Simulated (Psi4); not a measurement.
# r2SCAN/6-311+G(d,p) run of C2H4F2 (1,1-difluoroethane)

What is the energy change on altering one bond length of C2H4F2 (1,1-difluoroethane) at r2SCAN/6-311+G**? The job is set up through a QCSchema input.

The calculation is run with Psi4 1.11.

**The experiment to reproduce.**

NIST CCCBDB quotes, for the gas: dipole moment 2.27 D.

The results are compared with them further down.

**1. The molecule**

The species is C2H4F2 (8 atoms), meant as a singlet with charge 0. As SMILES, `CC(F)F`. The coordinates come from a PBE0-D4/def2-TZVP relaxation.

Bond lengths: C1–C2 1.497 Å, C2–F3 1.361 Å, C2–F4 1.361 Å, C1–H5 1.091 Å, C1–H6 1.091 Å, C1–H7 1.090 Å, C2–H8 1.095 Å. Some angles: C1–C2–F3 110.3°, C1–C2–F4 110.3°, F3–C2–F4 107.0°, C1–C2–H8 114.0°, F3–C2–H8 107.5°, F4–C2–H8 107.5°, C2–C1–H5 109.4°, C2–C1–H6 109.9°, C2–C1–H7 109.9°, H5–C1–H6 109.3°.

**2. Energy and gradient at r2SCAN/6-311+G(d,p)**

Contents of input.json:

```json
{
 "schema_name": "qcschema_input",
 "schema_version": 1,
 "molecule": {
  "schema_name": "qcschema_molecule",
  "schema_version": 2,
  "symbols": ["C", "C", "F", "F", "H", "H", "H", "H"],
  "geometry": [0.0062361, 1.46945103, 0.04403062, -0.09826576, -1.3572013, -0.01549575, 1.74894153, -2.34968546, 1.47228562, 0.31785193, -2.21494799, -2.40354266, 1.85457722, 2.10118648, -0.61491688, -0.29706495, 2.14068175, 1.96871668, -1.45697884, 2.24990792, -1.1791891, -1.90125345, -2.14748477, 0.62266476],
  "molecular_charge": 0,
  "molecular_multiplicity": 1,
  "fix_symmetry": "c1",
  "fix_com": true,
  "fix_orientation": true
 },
 "driver": "gradient",
 "model": {
  "method": "r2scan",
  "basis": "6-311+G**"
 },
 "keywords": {
  "puream": true,
  "e_convergence": 1e-09,
  "d_convergence": 1e-08,
  "scf_type": "pk",
  "dft_radial_points": 99,
  "dft_spherical_points": 590
 }
}
```

Run with:

```sh
$ psi4 --qcschema input.json -n 1 --memory 1600MB
```

stdout:

```text
[...]
  Running in c1 symmetry.
[...]
  Nuclear repulsion =  132.710582025811732
[...]
  Multiplicity = 1
[...]
  Nalpha       = 17
  Nbeta        = 17
[...]
    Number of basis functions: 112
[...]
   @RKS iter   1:  -277.98642833179792   -1.88121e-01   6.97496e-03 DIIS/ADIIS
[...]
   @RKS iter  12:  -278.26661147551840   -2.10321e-12   4.44411e-09 DIIS
[...]
    Orbital Energies [Eh]
    ---------------------
    Doubly Occupied:
       1A    -24.493263     2A    -24.493227     3A    -10.197305
       4A    -10.047541     5A     -1.217972     6A     -1.159160
       7A     -0.748431     8A     -0.620298     9A     -0.521505
      10A     -0.514827    11A     -0.472597    12A     -0.404651
      13A     -0.391496    14A     -0.374712    15A     -0.367725
      16A     -0.354166    17A     -0.308084
[...]
  @RKS Final Energy:  -278.26661147551840
   => Energetics <=
    Nuclear Repulsion Energy =            132.7105820258117319
    One-Electron Energy =                -647.0689559343389874
    Two-Electron Energy =                 269.2740167591900899
    DFT Exchange-Correlation Energy =     -33.1822543261812086
    Empirical Dispersion Energy =           0.0000000000000000
    VV10 Nonlocal Energy =                  0.0000000000000000
    Total Energy =                       -278.2666114755184026
[...]
 Multipole Moments:
 ------------------------------------------------------------------------------------
     Multipole            Electronic (a.u.)      Nuclear  (a.u.)        Total (a.u.)
 ------------------------------------------------------------------------------------
 L = 1.  Multiply by 2.5417464519 to convert [e a0] to [Debye]
 Dipole X            :        -16.8358962           16.2482432           -0.5876530
 Dipole Y            :         36.7365429          -36.0639113            0.6726317
 Dipole Z            :          7.6533817           -7.4128287            0.2405530
 Magnitude           :                                                    0.9250055
[...]
  -Total Gradient:
     Atom            X                  Y                   Z
    ------   -----------------  -----------------  -----------------
       1       -0.000442700637    -0.001915194060     0.000037825111
       2        0.009760614693    -0.005836913483    -0.003753345778
       3       -0.008175281730     0.004319203032    -0.006260094234
       4       -0.002054771308     0.003734756727     0.010275988165
       5       -0.000956127269    -0.000347882131     0.000351360385
       6        0.000103737699    -0.000332484700    -0.000975902696
       7        0.000733021527    -0.000404142180     0.000679691563
       8        0.000886461327     0.000910051710    -0.000297481950
[...]
```

The result, in JSON:

```text
{
 "driver": "gradient",
 "model": {
  "method": "r2scan",
  "basis": "6-311+G**"
 },
 "success": true,
 "return_result": [-0.00044270063730161196, -0.0019151940600770842, 3.7825110545517196e-05, 0.009760614693226297, -0.005836913483250009, -0.0037533457780247192, -0.008175281730301603, 0.004319203031779753, -0.006260094234227215, -0.0020547713079650046, 0.0037347567273474797, 0.010275988164747507, -0.0009561272693157652, -0.00034788213134887003, 0.00035136038514561874, 0.00010373769946988437, -0.00033248469961603966, -0.0009759026964539508, 0.0007330215267979112, -0.00040414218028944626, 0.0006796915629920242, 0.0008864613271774013, 0.0009100517098739602, -0.00029748195015195933],
 "properties": {
  "calcinfo_nbasis": 112,
  "calcinfo_nmo": 112,
  "calcinfo_nalpha": 17,
  "calcinfo_nbeta": 17,
  "calcinfo_natom": 8,
  "nuclear_repulsion_energy": 132.71058202581173,
  "return_energy": -278.2666114755184,
  "return_gradient": [-0.00044270063730161196, -0.0019151940600770842, 3.7825110545517196e-05, 0.009760614693226297, -0.005836913483250009, -0.0037533457780247192, -0.008175281730301603, 0.004319203031779753, -0.006260094234227215, -0.0020547713079650046, 0.0037347567273474797, 0.010275988164747507, -0.0009561272693157652, -0.00034788213134887003, 0.00035136038514561874, 0.00010373769946988437, -0.00033248469961603966, -0.0009759026964539508, 0.0007330215267979112, -0.00040414218028944626, 0.0006796915629920242, 0.0008864613271774013, 0.0009100517098739602, -0.00029748195015195933],
  "scf_one_electron_energy": -647.068955934339,
  "scf_two_electron_energy": 269.2740167591901,
  "scf_xc_energy": -33.18225432618121,
  "scf_dipole_moment": [-0.5876530067733938, 0.672631652428457, 0.2405530448644475],
  "scf_total_energy": -278.2666114755184,
  "scf_total_gradient": [-0.00044270063730161196, -0.0019151940600770842, 3.7825110545517196e-05, 0.009760614693226297, -0.005836913483250009, -0.0037533457780247192, -0.008175281730301603, 0.004319203031779753, -0.006260094234227215, -0.0020547713079650046, 0.0037347567273474797, 0.010275988164747507, -0.0009561272693157652, -0.00034788213134887003, 0.00035136038514561874, 0.00010373769946988437, -0.00033248469961603966, -0.0009759026964539508, 0.0007330215267979112, -0.00040414218028944626, 0.0006796915629920242, 0.0008864613271774013, 0.0009100517098739602, -0.00029748195015195933],
  "scf_iterations": 12
 }
}
```

Wall time 58 s (1 thread of Intel Xeon Platinum 8488C (Sapphire Rapids), shared host); peak memory 0.65 GiB.

**3. The distorted shape: a single-point energy at r2SCAN/6-311+G(d,p)**

Contents of job.json:

```json
{
 "schema_name": "qcschema_input",
 "schema_version": 1,
 "molecule": {
  "schema_name": "qcschema_molecule",
  "schema_version": 2,
  "symbols": ["C", "C", "F", "F", "H", "H", "H", "H"],
  "geometry": [0.90765247, 1.86455875, -0.27502318, 0.80315061, -0.96209359, -0.33454955, 2.6503579, -1.95457775, 1.15323182, 1.2192683, -1.81984027, -2.72259646, 2.75599359, 2.4962942, -0.93397068, 0.60435142, 2.53578947, 1.64966288, -0.55556247, 2.64501564, -1.4982429, -1.90125345, -2.14748477, 0.62266476],
  "molecular_charge": 0,
  "molecular_multiplicity": 1,
  "fix_symmetry": "c1",
  "fix_com": true,
  "fix_orientation": true
 },
 "driver": "energy",
 "model": {
  "method": "r2scan",
  "basis": "6-311+G**"
 },
 "keywords": {
  "puream": true,
  "e_convergence": 1e-09,
  "d_convergence": 1e-08,
  "scf_type": "pk",
  "dft_radial_points": 99,
  "dft_spherical_points": 590,
  "scf_properties": ["DIPOLE", "MULLIKEN_CHARGES", "WIBERG_LOWDIN_INDICES"]
 }
}
```

Run with:

```sh
$ psi4 --qcschema job.json -n 1 --memory 1600MB
```

stdout:

```text
[...]
  Running in c1 symmetry.
[...]
  Nuclear repulsion =  130.551355060194879
[...]
  Multiplicity = 1
[...]
  Nalpha       = 17
  Nbeta        = 17
[...]
    Number of basis functions: 112
[...]
   @RKS iter   1:  -277.88765523025177   -2.23929e-01   7.19798e-03 ADIIS/DIIS
[...]
   @RKS iter  11:  -278.19634925125780   -1.34719e-11   7.08398e-09 DIIS
[...]
    Orbital Energies [Eh]
    ---------------------
    Doubly Occupied:
       1A    -24.510390     2A    -24.510352     3A    -10.237400
       4A    -10.057424     5A     -1.230685     6A     -1.172614
       7A     -0.750853     8A     -0.613435     9A     -0.527100
      10A     -0.490507    11A     -0.482412    12A     -0.413020
      13A     -0.399734    14A     -0.385626    15A     -0.365809
      16A     -0.365231    17A     -0.281840
[...]
  @RKS Final Energy:  -278.19634925125780
   => Energetics <=
    Nuclear Repulsion Energy =            130.5513550601948793
    One-Electron Energy =                -642.4936679622167048
    Two-Electron Energy =                 266.7735544797646980
    DFT Exchange-Correlation Energy =     -33.0275908290006655
    Empirical Dispersion Energy =           0.0000000000000000
    VV10 Nonlocal Energy =                  0.0000000000000000
    Total Energy =                       -278.1963492512578000
[...]
 Multipole Moments:
 ------------------------------------------------------------------------------------
     Multipole            Electronic (a.u.)      Nuclear  (a.u.)        Total (a.u.)
 ------------------------------------------------------------------------------------
 L = 1.  Multiply by 2.5417464519 to convert [e a0] to [Debye]
 Dipole X            :        -46.2906259           45.9949834           -0.2956425
 Dipole Y            :         23.8143154          -23.0253567            0.7889587
 Dipole Z            :         18.0783926          -17.9416041            0.1367886
 Magnitude           :                                                    0.8535640
[...]
  Mulliken Charges: (a.u.)
   Center  Symbol    Alpha    Beta     Spin     Total
       1     C     3.20978  3.20978  0.00000 -0.41957
       2     C     3.01582  3.01582  0.00000 -0.03165
       3     F     4.53789  4.53789  0.00000 -0.07577
       4     F     4.53793  4.53793  0.00000 -0.07586
       5     H     0.41168  0.41168  0.00000  0.17663
       6     H     0.41054  0.41054  0.00000  0.17891
       7     H     0.41054  0.41054  0.00000  0.17893
       8     H     0.46581  0.46581  0.00000  0.06837
   Total alpha = 17.00000, Total beta = 17.00000, Total charge =  0.00000
[...]
```

The result, in JSON:

```text
{
 "driver": "energy",
 "model": {
  "method": "r2scan",
  "basis": "6-311+G**"
 },
 "success": true,
 "return_result": -278.1963492512578,
 "properties": {
  "calcinfo_nbasis": 112,
  "calcinfo_nmo": 112,
  "calcinfo_nalpha": 17,
  "calcinfo_nbeta": 17,
  "calcinfo_natom": 8,
  "nuclear_repulsion_energy": 130.55135506019488,
  "return_energy": -278.1963492512578,
  "scf_one_electron_energy": -642.4936679622167,
  "scf_two_electron_energy": 266.7735544797647,
  "scf_xc_energy": -33.027590829000665,
  "scf_dipole_moment": [-0.2956424946785603, 0.7889587427071199, 0.13678856754105695],
  "scf_total_energy": -278.1963492512578,
  "scf_iterations": 11
 }
}
```

It took 44 s on 1 thread of Intel Xeon Platinum 8488C (Sapphire Rapids), shared host; peak memory 0.66 GiB.

**4. Summary of results**

Level: r2SCAN/6-311+G**.

| quantity | value |
| --- | --- |
| first shape: total energy | -278.26661 Eh |
| first shape: dipole moment | 2.35 D |
| first shape: HOMO energy | -8.38 eV |
| first shape: LUMO energy | 0.65 eV |
| first shape: HOMO–LUMO gap | 9.03 eV |
| first shape: largest force on an atom | 0.616 eV/Å |
| distorted shape: total energy | -278.19635 Eh |
| distorted shape: dipole moment | 2.17 D |
| distorted shape: HOMO energy | -7.67 eV |
| distorted shape: LUMO energy | -1.48 eV |
| distorted shape: HOMO–LUMO gap | 6.18 eV |
| energy change with the C2–H8 bond stretched from 1.095 to 1.643 Å | 1.912 eV |

What this shows: With the C2–H8 bond stretched from 1.095 to 1.643 Å the energy rises by 1.91 eV (184 kJ/mol). The first shape isn't relaxed at this level, so the change isn't measured from a minimum. The largest force (first shape) is 0.62 eV/Å: the shape isn't a stationary point for this species at this level. Experiment gives 2.27 D for the dipole moment (NIST CCCBDB), so the computed value is 0.08 D (4 %) too high. Mulliken charges (distorted shape) run from -0.42 on C1 to +0.18 on H7; in a basis this large or diffuse they mean little.
